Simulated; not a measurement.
# CHSi (quartet): one geometry, many settings at distance C2–H3 = 0.862 Å

Aim: run CHSi (quartet) at one geometry under a spread of methods and options, and see what each costs and gives.

The runs use an electronic-structure code, Gaussian basis; the settings change from run to run.

18 further runs of the same task are left out: 2 for a mislabelled method, 13 that didn't finish, 3 set aside as unsound or not needed.

### 1 The system

The geometry derives from a PBE0/def2-TZVP stationary point (not a proven minimum). One bond is set to the value named and the two fragments are kept rigid.

3 atoms, charge 0, spin multiplicity 4.

Atoms are counted from 1 here; the program's logs count them from 0.

Bond lengths: Si1–C2 1.893 Å, C2–H3 0.862 Å. Angles: Si1–C2–H3 133.1°.

Coordinates:

```
Si    0.0000    0.0364    0.6130
C     0.0000   -0.1232   -1.2728
H     0.0000    0.4539   -1.9131
```

### 2 MRCISD+Q(7,6)/STO-3G

Contents of in.yaml:

```yaml
crystal:
  periodic: [false, false, false]
  atoms:
    - {symbol: Si, position_ang: [0.000000, 0.036391, 0.612975]}
    - {symbol: C, position_ang: [0.000000, -0.123185, -1.272812]}
    - {symbol: H, position_ang: [0.000000, 0.453893, -1.913143]}
basis:
  gaussian: {orbitals: STO-3G}
magnetization: {spin_polarized: false, initial_magnetization: 3}
correlation: {method: fic_mrcisd_q, electrons: outside_noble_gas, active_space: {window: {electrons: 7, orbitals: 6}}}
accuracy: high
```

Command:

```bash
$ dft run in.yaml --threads 1 --pin off --events-out ev --progress --plain --max-ram 2393MiB
```

Log, shortened:

```text
Functional definition: HF
  name "HF"
  cite "Fock, Z. Phys. 61, 126 (1930) doi:10.1007/BF01340294"
  parent pbe
[...]
244 factors; integrals over basis functions are off by at most 1.2e-8 eV
[...]
mean field -8797.79510537 eV, -323.3130067627 hartree, gradient 2.6e-8 eV, S^2 3.750000; 6 other end points of the search recorded, 0 dependent functions left out
reference -8797.79510537 eV, -323.3130067627 hartree; 12, 9 occupied and 3, 6 virtual orbitals, 244 factors
state -8798.33230707 eV, -323.3327485610 hartree
contracted CI cycle   1: correlation 0.00000000 eV, 0.0000000000 hartree, residual 6.16e0 eV
contracted CI cycle   2: correlation -0.89376083 eV, -0.0328451048 hartree, residual 1.48e0 eV
contracted CI cycle   3: correlation -0.96991532 eV, -0.0356437307 hartree, residual 5.27e-1 eV
contracted CI cycle   4: correlation -0.97778381 eV, -0.0359328924 hartree, residual 1.84e-1 eV
contracted CI cycle   5: correlation -0.97888132 eV, -0.0359732250 hartree, residual 7.69e-2 eV
contracted CI cycle   6: correlation -0.97906070 eV, -0.0359798171 hartree, residual 2.86e-2 eV
contracted CI cycle   7: correlation -0.97908466 eV, -0.0359806975 hartree, residual 9.44e-3 eV
contracted CI cycle   8: correlation -0.97908873 eV, -0.0359808473 hartree, residual 6.31e-3 eV
contracted CI cycle   9: correlation -0.97909050 eV, -0.0359809121 hartree, residual 3.68e-3 eV
[...]
contracted CI cycle  16: correlation -0.97909100 eV, -0.0359809306 hartree, residual 1.67e-6 eV
contracted CI cycle  17: correlation -0.97909100 eV, -0.0359809306 hartree, residual 4.98e-7 eV
state -8798.33230707 eV, -323.3327485610 hartree; corrected -8799.34923740 eV, -323.3701200614 hartree
state -8798.19759446 eV, -323.3277979638 hartree
contracted CI cycle   1: correlation 0.00000000 eV, 0.0000000000 hartree, residual 6.89e0 eV
contracted CI cycle   2: correlation -1.03974455 eV, -0.0382099076 hartree, residual 1.42e0 eV
contracted CI cycle   3: correlation -1.09890921 eV, -0.0403841686 hartree, residual 3.59e-1 eV
contracted CI cycle   4: correlation -1.10204437 eV, -0.0404993836 hartree, residual 1.05e-1 eV
contracted CI cycle   5: correlation -1.10231555 eV, -0.0405093492 hartree, residual 2.83e-2 eV
contracted CI cycle   6: correlation -1.10233599 eV, -0.0405101006 hartree, residual 8.20e-3 eV
contracted CI cycle   7: correlation -1.10233788 eV, -0.0405101698 hartree, residual 2.69e-3 eV
contracted CI cycle   8: correlation -1.10233807 eV, -0.0405101769 hartree, residual 8.02e-4 eV
contracted CI cycle   9: correlation -1.10233809 eV, -0.0405101775 hartree, residual 2.73e-4 eV
contracted CI cycle  10: correlation -1.10233809 eV, -0.0405101776 hartree, residual 7.65e-5 eV
contracted CI cycle  11: correlation -1.10233809 eV, -0.0405101776 hartree, residual 2.41e-5 eV
contracted CI cycle  12: correlation -1.10233809 eV, -0.0405101776 hartree, residual 6.60e-6 eV
state -8798.19759446 eV, -323.3277979638 hartree; corrected -8799.33637443 eV, -323.3696473558 hartree
state -8798.33230707 eV, -323.3327485610 hartree; corrected -8799.34923740 eV, -323.3701200614 hartree
Total energy: -8799.34923740 eV, -323.3701200614 hartree
```

Run time: 0.93 s. Hardware: 1 thread of Arm Neoverse V2, shared host.

From the report: 55 determinants; active occupations 2.00, 1.97, 1.00, 1.00, 1.00, 0.03.

### 3 MRCISD+Q(relaxed)(3,6)/6-31G

Contents of in.yaml:

```yaml
crystal:
  periodic: [false, false, false]
  atoms:
    - {symbol: Si, position_ang: [0.000000, 0.036391, 0.612975]}
    - {symbol: C, position_ang: [0.000000, -0.123185, -1.272812]}
    - {symbol: H, position_ang: [0.000000, 0.453893, -1.913143]}
basis:
  gaussian: {orbitals: 6-31G}
magnetization: {spin_polarized: false, initial_magnetization: 3}
correlation: {method: fic_mrcisd_q_relaxed, electrons: all, active_space: {window: {electrons: 3, orbitals: 6}}}
```

Launched as before.

Log, shortened:

```text
Functional definition: HF
  name "HF"
  cite "Fock, Z. Phys. 61, 126 (1930) doi:10.1007/BF01340294"
  parent pbe
[...]
299 factors; integrals over basis functions are off by at most 2.6e-4 eV
[...]
mean field -8901.25249808 eV, -327.1149958188 hartree, gradient 3.0e-6 eV, S^2 3.750000; 10 other end points of the search recorded, 0 dependent functions left out
reference -8901.25249808 eV, -327.1149958188 hartree; 12, 9 occupied and 12, 15 virtual orbitals, 299 factors
state -8901.37596607 eV, -327.1195331837 hartree
contracted CI cycle   1: correlation 0.00000000 eV, 0.0000000000 hartree, residual 1.27e1 eV
contracted CI cycle   2: correlation -2.32882347 eV, -0.0855826841 hartree, residual 2.91e0 eV
contracted CI cycle   3: correlation -2.51408191 eV, -0.0923908060 hartree, residual 1.15e0 eV
contracted CI cycle   4: correlation -2.54969503 eV, -0.0936995643 hartree, residual 5.13e-1 eV
contracted CI cycle   5: correlation -2.55657919 eV, -0.0939525523 hartree, residual 2.39e-1 eV
contracted CI cycle   6: correlation -2.55800824 eV, -0.0940050691 hartree, residual 1.20e-1 eV
contracted CI cycle   7: correlation -2.55844028 eV, -0.0940209462 hartree, residual 7.09e-2 eV
contracted CI cycle   8: correlation -2.55857291 eV, -0.0940258203 hartree, residual 3.31e-2 eV
contracted CI cycle   9: correlation -2.55859968 eV, -0.0940268039 hartree, residual 1.41e-2 eV
contracted CI cycle  10: correlation -2.55860564 eV, -0.0940270231 hartree, residual 7.91e-3 eV
contracted CI cycle  11: correlation -2.55860751 eV, -0.0940270917 hartree, residual 4.41e-3 eV
contracted CI cycle  12: correlation -2.55860800 eV, -0.0940271096 hartree, residual 2.01e-3 eV
state -8901.37596607 eV, -327.1195331837 hartree; corrected -8904.11759957 eV, -327.2202863564 hartree
Total energy: -8904.11759957 eV, -327.2202863564 hartree
```

Run time: 1.5 s. Hardware: 1 thread of Arm Neoverse V2, shared host.

From the report: 12 determinants; active occupations 1.00, 1.00, 1.00, 0.00, 0.00, 0.00.

### 4 MP2 on ROHF/def2-mTZVP

Contents of in.yaml:

```yaml
crystal:
  periodic: [false, false, false]
  atoms:
    - {symbol: Si, position_ang: [0.000000, 0.036391, 0.612975]}
    - {symbol: C, position_ang: [0.000000, -0.123185, -1.272812]}
    - {symbol: H, position_ang: [0.000000, 0.453893, -1.913143]}
basis:
  gaussian: {orbitals: def2-mTZVP, fitting: {mean_field: def2-universal-jkfit}}
magnetization: {spin_polarized: false, initial_magnetization: 3}
correlation: {method: mp2, electrons: all}
```

Launched as before.

Log:

```text
Functional definition: HF
  name "HF"
  cite "Fock, Z. Phys. 61, 126 (1930) doi:10.1007/BF01340294"
  parent pbe
  exchange = exact_x
  correlation = 0
221 factors; integrals over basis functions are off by at most 1.2e-1 eV
mean field evaluation 1: about -8900.8375 eV, gradient 1.5e1 eV
mean field evaluation 2: about -8901.9474 eV, gradient 1.0e1 eV
mean field evaluation 4: about -8902.7161 eV, gradient 1.5e0 eV
mean field evaluation 8: about -8902.7770 eV, gradient 7.7e-4 eV
mean field evaluation 16: about -8902.3899 eV, gradient 1.7e0 eV
mean field evaluation 32: about -8902.5716 eV, gradient 1.9e0 eV
mean field -8902.77696725 eV, -327.1710190273 hartree, gradient 1.1e-6 eV, S^2 3.750000; 10 other end points of the search recorded, 0 dependent functions left out
mean field evaluation 64: about -8902.8508 eV, gradient 1.4e0 eV
mean field evaluation 96: about -8902.9657 eV, gradient 3.2e-1 eV
reference -8902.77696725 eV, -327.1710190273 hartree; 12, 9 occupied and 32, 35 virtual orbitals, 221 factors
second order -5.13312573 eV of doubles, -0.11131216 eV of singles
Total energy: -8908.02140513 eV, -327.3637485649 hartree
```

Run time: 0.72 s. Hardware: 1 thread of Arm Neoverse V2, shared host.

### 5 NEVPT4(SD)(9,7)/STO-3G

in.yaml, as its differences from that of step 4:

```diff
@@ -7,4 +7,4 @@
 basis:
-  gaussian: {orbitals: def2-mTZVP, fitting: {mean_field: def2-universal-jkfit}}
+  gaussian: {orbitals: STO-3G}
 magnetization: {spin_polarized: false, initial_magnetization: 3}
-correlation: {method: mp2, electrons: all}
+correlation: {method: fic_nevpt4_sd, electrons: all, active_space: {window: {electrons: 9, orbitals: 7}}}
```

Same command.

Log, shortened:

```text
Functional definition: HF
  name "HF"
  cite "Fock, Z. Phys. 61, 126 (1930) doi:10.1007/BF01340294"
  parent pbe
[...]
170 factors; integrals over basis functions are off by at most 2.7e-5 eV
[...]
mean field -8797.79504679 eV, -323.3130046098 hartree, gradient 8.6e-6 eV, S^2 3.750000; 6 other end points of the search recorded, 0 dependent functions left out
reference -8797.79504679 eV, -323.3130046098 hartree; 12, 9 occupied and 3, 6 virtual orbitals, 170 factors
state -8798.35588349 eV, -323.3336149785 hartree
state -8798.35588349 eV, -323.3336149785 hartree; corrected -8799.29320968 eV, -323.3680610805 hartree
state -8798.20672746 eV, -323.3281335953 hartree
state -8798.20672746 eV, -323.3281335953 hartree; corrected -8799.31119796 eV, -323.3687221376 hartree
state -8798.20672746 eV, -323.3281335953 hartree; corrected -8799.31119796 eV, -323.3687221376 hartree
the orbitals are reached from a further start. From the first start the search ends at -8798.35585370 eV, -323.3336138837 hartree
WARN: the results are in doubt because another end's mean lies 0.149 eV lower, and its corrected mean 0.018 eV higher
Total energy: -8799.31119796 eV, -323.3687221376 hartree
In doubt: another end's mean lies 0.149 eV lower, and its corrected mean 0.018 eV higher
```

It took 1.2 s on 1 thread of Arm Neoverse V2, shared host.

From the report: 130 determinants; active occupations 2.00, 2.00, 1.96, 1.00, 1.00, 1.00, 0.04. Mind the lines of doubt at the end of the log.

### 6 CCSD on UHF/def2-SVP

Contents of in.yaml:

```yaml
crystal:
  periodic: [false, false, false]
  atoms:
    - {symbol: Si, position_ang: [0.000000, 0.036391, 0.612975]}
    - {symbol: C, position_ang: [0.000000, -0.123185, -1.272812]}
    - {symbol: H, position_ang: [0.000000, 0.453893, -1.913143]}
basis:
  gaussian: {orbitals: def2-SVP}
magnetization: {spin_polarized: true, initial_magnetization: 3}
correlation: {method: ccsd, electrons: valence}
accuracy: high
output: {forces: true}
```

Same command.

Log, shortened:

```text
Functional definition: HF
  name "HF"
  cite "Fock, Z. Phys. 61, 126 (1930) doi:10.1007/BF01340294"
  parent pbe
[...]
677 factors; integrals over basis functions are off by at most 3.6e-9 eV
[...]
mean field -8899.14093454 eV, -327.0373972900 hartree, gradient 1.1e-8 eV, S^2 3.784216; 16 other end points of the search recorded, 0 dependent functions left out
determinant -8899.14093454 eV, -327.0373972900 hartree, with singles and doubles -8903.71857409 eV, -327.2056224407 hartree
determinant -8898.91007022 eV, -327.0289131828 hartree, with singles and doubles -8903.40656973 eV, -327.1941564918 hartree
determinant -8897.20295890 eV, -326.9661779989 hartree, with singles and doubles -8901.90067141 eV, -327.1388157493 hartree
determinant -8897.04708726 eV, -326.9604498218 hartree, with singles and doubles -8901.90101499 eV, -327.1388283757 hartree
[...]
determinant -8898.91007022 eV, -327.0289131828 hartree, with singles and doubles -8903.41186955 eV, -327.1943512567 hartree
6 core orbitals not correlated: weight in the atoms' cores, before any rotation towards them, 1.000 or more for the frozen orbitals, at most 0.000 for the correlated occupied ones
reference -8899.14093454 eV, -327.0373972900 hartree; 6, 3 occupied and 25, 28 virtual orbitals, 677 factors
second order -3.67178831 eV of doubles, -0.00000000 eV of singles
cycle   1  -4.57972227 eV  change   -7.6e-7 eV  update   2.8e-6
[...]
cycle  16  -4.57972085 eV  change   4.2e-10 eV  update  6.3e-10
[...]
Total energy: -8903.72065540 eV, -327.2056989272 hartree
Atom 0 at     0.000000     0.036391     0.612975 Å, force    -0.000000    -0.046001     0.202490 eV/Å
Atom 1 at     0.000000    -0.123185    -1.272812 Å, force     0.000000   -11.427453    12.734878 eV/Å
Atom 2 at     0.000000     0.453893    -1.913143 Å, force    -0.000000    11.473455   -12.937367 eV/Å
Dipole moment:    -0.000000     0.072296    -0.173699 e Å
```

Wall time 4.1 s (1 thread of Arm Neoverse V2, shared host).

From the report: ⟨S²⟩ of the determinant 3.784 (pure quartet: 3.75); correlation -4.5797 eV; T1 0.027; largest double amplitude 0.07.

### 7 All runs side by side

 † marks a result that the program doubts.

| level | correlated | functions | energy (eV) | time |
| --- | --- | --- | --- | --- |
| MRCISD+Q(7,6)/STO-3G | outside noble gas | 15 | -8799.3492 | 0.93 s |
| MRCISD+Q(relaxed)(3,6)/6-31G | all | 24 | -8904.1176 | 1.5 s |
| MP2 on ROHF/def2-mTZVP | all | 44 | -8908.0214 | 0.72 s |
| NEVPT4(SD)(9,7)/STO-3G † | all | 15 | -8799.3112 | 1.2 s |
| CCSD on UHF/def2-SVP | valence | 37 | -8903.7207 | 4.1 s |

### 8 Summary of results

| quantity | value |
| --- | --- |
| runs | 5 |
| quickest | MP2 on ROHF/def2-mTZVP, 0.72 s |
| slowest | CCSD on UHF/def2-SVP, 4.1 s |

What this shows: Total energies in different bases, with other cores or another treatment of relativity can't be set against each other. CCSD on UHF/def2-SVP took 6 times as long as MP2 on ROHF/def2-mTZVP; the jobs differ in more than the method.
